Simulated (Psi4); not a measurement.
# OCS (carbonyl sulfide): M06-2X/def2-TZVP

What is the vertical singlet–triplet gap of OCS (carbonyl sulfide) at M06-2X/def2-TZVP? 

The calculation is run with Psi4 1.11.

4 further runs of the same task are left out: 1 that didn't finish, 3 set aside as unsound or not needed.

**Measured values to compare with.**

NIST CCCBDB quotes, for the gas: dipole moment 0.71 D.

How close the calculation comes is told below.

## 1. Starting point

OCS has 3 atoms, charge 0, and is taken as a singlet. SMILES: `O=C=S`. Geometry: relaxed at PBE0-D4/def2-TZVP.

Bond lengths: O1–C2 1.152 Å, C2–S3 1.558 Å. Angles: O1–C2–S3 180.0°.

## 2. Energy and gradient at M06-2X/def2-TZVP

cos.json reads:

```json
{
  "schema_name": "qcschema_input",
  "schema_version": 1,
  "molecule": {
    "schema_name": "qcschema_molecule",
    "schema_version": 2,
    "symbols": ["O", "C", "S"],
    "geometry": [1.74230859, 1.29334746, 1.10010406, 0.18281211, 0.13568234, 0.11542447, -1.9251018, -1.42902979, -1.21552854],
    "molecular_charge": 0,
    "molecular_multiplicity": 1,
    "fix_symmetry": "c1",
    "fix_com": true,
    "fix_orientation": true
  },
  "driver": "gradient",
  "model": {
    "method": "m06-2x",
    "basis": "def2-TZVP"
  },
  "keywords": {
    "puream": true,
    "e_convergence": 1e-09,
    "d_convergence": 1e-08,
    "scf_type": "pk",
    "dft_radial_points": 99,
    "dft_spherical_points": 590,
    "scf_properties": ["QUADRUPOLE", "LOWDIN_CHARGES", "DIPOLE"]
  }
}
```

Command:

```console
$ psi4 --qcschema cos.json -n 1 --memory 2200MB
```

stdout:

```text
[...]
  Running in c1 symmetry.
[...]
  Nuclear repulsion =   79.654995880865272
[...]
  Multiplicity = 1
[...]
  Nalpha       = 15
  Nbeta        = 15
[...]
    Number of basis functions: 99
[...]
   @RKS iter   1:  -511.45432370119141   -3.44668e-01   5.13259e-03 ADIIS/DIIS
[...]
   @RKS iter  11:  -511.53943154646208   -4.71800e-12   3.20561e-09 DIIS
[...]
    Orbital Energies [Eh]
    ---------------------
    Doubly Occupied:
       1A    -89.935370     2A    -19.716635     3A    -10.707681
       4A     -8.295397     5A     -6.215156     6A     -6.211026
       7A     -6.211026     8A     -1.272686     9A     -0.915000
      10A     -0.645107    11A     -0.564541    12A     -0.564541
      13A     -0.539831    14A     -0.360638    15A     -0.360638
[...]
  @RKS Final Energy:  -511.53943154646208
   => Energetics <=
    Nuclear Repulsion Energy =             79.6549958808652718
    One-Electron Energy =                -861.9600784374401883
    Two-Electron Energy =                 289.6420334624758084
    DFT Exchange-Correlation Energy =     -18.8763824523629609
    Empirical Dispersion Energy =           0.0000000000000000
    VV10 Nonlocal Energy =                  0.0000000000000000
    Total Energy =                       -511.5394315464620831
[...]
 Multipole Moments:
 ------------------------------------------------------------------------------------
     Multipole            Electronic (a.u.)      Nuclear  (a.u.)        Total (a.u.)
 ------------------------------------------------------------------------------------
 L = 1.  Multiply by 2.5417464519 to convert [e a0] to [Debye]
 Dipole X            :         15.5574038          -15.7662874           -0.2088836
 Dipole Y            :         11.5485409          -11.7036029           -0.1550620
 Dipole Z            :          9.8231864           -9.9550773           -0.1318909
 Magnitude           :                                                    0.2916707
 L = 2.  Multiply by 1.3450342976 to convert [e a0^2] to [Debye ang]
 Quadrupole XX       :       -101.3062484           83.7819064          -17.5243419
 Quadrupole XY       :        -62.3539836           62.1925545           -0.1614291
[...]
  -Total Gradient:
     Atom            X                  Y                   Z
    ------   -----------------  -----------------  -----------------
       1        0.006342833578     0.004709998965     0.004004971757
       2       -0.007885169851    -0.005856017356    -0.004978853694
       3        0.001529689947     0.001136631893     0.000965896987
[...]
```

The result, in JSON:

```text
{
 "driver": "gradient",
 "model": {
  "method": "m06-2x",
  "basis": "def2-TZVP"
 },
 "success": true,
 "return_result": [0.006342833577505369, 0.004709998964662343, 0.004004971757085418, -0.0078851698512587, -0.005856017355907808, -0.004978853694093989, 0.001529689947384033, 0.0011366318934250413, 0.000965896987416337],
 "properties": {
  "calcinfo_nbasis": 99,
  "calcinfo_nmo": 99,
  "calcinfo_nalpha": 15,
  "calcinfo_nbeta": 15,
  "calcinfo_natom": 3,
  "nuclear_repulsion_energy": 79.65499588086527,
  "return_energy": -511.5394315464621,
  "return_gradient": [0.006342833577505369, 0.004709998964662343, 0.004004971757085418, -0.0078851698512587, -0.005856017355907808, -0.004978853694093989, 0.001529689947384033, 0.0011366318934250413, 0.000965896987416337],
  "scf_one_electron_energy": -861.9600784374402,
  "scf_two_electron_energy": 289.6420334624758,
  "scf_xc_energy": -18.87638245236296,
  "scf_dipole_moment": [-0.20888357161419613, -0.1550620476135851, -0.1318909298488311],
  "scf_total_energy": -511.5394315464621,
  "scf_total_gradient": [0.006342833577505369, 0.004709998964662343, 0.004004971757085418, -0.0078851698512587, -0.005856017355907808, -0.004978853694093989, 0.001529689947384033, 0.0011366318934250413, 0.000965896987416337],
  "scf_iterations": 11
 }
}
```

Wall time 26 s (1 thread of AMD EPYC 7B13 (Zen 3), shared host); peak memory 0.91 GiB.

## 3. The triplet: a single-point energy at UM06-2X/def2-TZVP

calc.inp reads:

```
memory 2200 mb

molecule {
  0 3
  O      0.921990     0.684410     0.582150
  C      0.096740     0.071800     0.061080
  S     -1.018720    -0.756210    -0.643230
  symmetry c1
}

set reference uks
set puream true
set e_convergence 1e-09
set d_convergence 1e-08
set scf_type pk
set dft_radial_points 99
set dft_spherical_points 590
set maxiter 100

result, w = energy("m06-2x/def2-TZVP", return_wfn=True)
oeprop(w, "LOWDIN_CHARGES", "DIPOLE", "WIBERG_LOWDIN_INDICES")
```

Command:

```console
$ psi4 -n 1 calc.inp calc.out
```

calc.out:

```text
[...]
  Running in c1 symmetry.
[...]
  Nuclear repulsion =   79.654995893813847
[...]
  Multiplicity = 3
[...]
  Nalpha       = 16
  Nbeta        = 14
[...]
    Number of basis functions: 99
[...]
   @UKS iter   1:  -511.22513455036835   -1.15479e-01   5.45900e-03 DIIS/ADIIS
[...]
   @UKS iter  44:  -511.34884586540528    2.40220e-10   7.24185e-09 DIIS
[...]
   @S^2 Observed:                2.006884180E+00
[...]
    Orbital Energies [Eh]
    ---------------------
    Alpha Occupied:
       1A    -89.989556     2A    -19.690435     3A    -10.621271
       4A     -8.341363     5A     -6.270752     6A     -6.259299
       7A     -6.255793     8A     -1.250086     9A     -0.946260
      10A     -0.638495    11A     -0.578307    12A     -0.560168
      13A     -0.543725    14A     -0.433964    15A     -0.385408
      16A     -0.171574
    Alpha Virtual:
      17A      0.018267    18A      0.069819    19A      0.124027
      20A      0.178803    21A      0.244539    22A      0.251560
      23A      0.318675    24A      0.322095    25A      0.324547
[...]
  @UKS Final Energy:  -511.34884586540528
   => Energetics <=
    Nuclear Repulsion Energy =             79.6549958938138474
    One-Electron Energy =                -861.6757772570671250
    Two-Electron Energy =                 289.5530061039583529
    DFT Exchange-Correlation Energy =     -18.8810706061103701
    Empirical Dispersion Energy =           0.0000000000000000
    VV10 Nonlocal Energy =                  0.0000000000000000
    Total Energy =                       -511.3488458654052806
[...]
 Multipole Moments:
 ------------------------------------------------------------------------------------
     Multipole            Electronic (a.u.)      Nuclear  (a.u.)        Total (a.u.)
 ------------------------------------------------------------------------------------
 L = 1.  Multiply by 2.5417464519 to convert [e a0] to [Debye]
 Dipole X            :          0.0000126            0.0000003            0.0000128
 Dipole Y            :          0.0000000           -0.0000001           -0.0000001
 Dipole Z            :         -0.6872067           -0.0192484           -0.7064551
 Magnitude           :                                                    0.7064551
[...]
```

It took 1.8 min on 1 thread of AMD EPYC 7B13 (Zen 3), shared host; peak memory 0.91 GiB.

## 4. Results

At M06-2X/def2-TZVP:

```
                                        quantity          value
                           singlet: total energy  -511.53943 Eh
                          singlet: dipole moment         0.74 D
                            singlet: HOMO energy       -9.81 eV
                            singlet: LUMO energy        0.20 eV
                          singlet: HOMO–LUMO gap       10.01 eV
               singlet: largest force on an atom     0.566 eV/Å
                           triplet: total energy  -511.34885 Eh
                          triplet: dipole moment         1.80 D
     triplet: HOMO energy (highest over α and β)       -4.67 eV
                                   triplet: ⟨S²⟩          2.007
vertical energy of the triplet above the singlet       5.186 eV
```

In words: At this shape the triplet lies 5.19 eV (500 kJ/mol) above the singlet. The largest force (singlet) is 0.57 eV/Å: the shape isn't a stationary point for this species at this level. At M06-2X/def2-TZVP: The measured dipole moment is 0.71 D (NIST CCCBDB); the computed value is 0.03 D (4 %) too high.
